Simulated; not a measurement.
Rock-salt RbF was calculated with PBEsol (PAW).

Settings: plane-wave cutoff 520 eV, 10×10×10 k mesh, Fermi–Dirac smearing 0.01 eV, scalar-relativistic PAW data made under PBE.

Equation-of-state points:

| V (Å³/atom) | E − E_lowest (meV/atom) | P (GPa) |
|---|---|---|
| 20.741 | 8.11 | 2.096 |
| 21.182 | 3.45 | 1.309 |
| 21.624 | 0.82 | 0.612 |
| 22.065 | 0.00 | -0.004 |
| 22.506 | 0.78 | -0.549 |
| 22.948 | 2.96 | -1.030 |
| 23.389 | 6.40 | -1.456 |

Task: Estimate the bulk modulus from the pressures at 21.624 and 22.506 Å³/atom, and compare it with a fit to all energies.

Result: B = −V dP/dV. Between V = 21.624 and 22.506 Å³/atom, dP/dV = (-0.549 − (0.612))/(22.506 − 21.624) = -1.32 GPa per Å³/atom; at the midpoint 22.065 Å³/atom this gives B ≈ 29.0 GPa. The third-order Birch–Murnaghan fit gives V0 = 22.062 Å³/atom, B0 = 29.0 GPa, B′ = 5.1, which lies within 1 % of that estimate.

Measured, for comparison: bulk modulus 30.1 GPa (4 K, no zero-point or thermal correction; as tabulated in Doll and Stoll (1998), arXiv:cond-mat/9801031). Computed less measured: bulk modulus -3.7 %.

Computed values are for the static lattice.

Computing time: about 21 core-seconds (a rough figure).
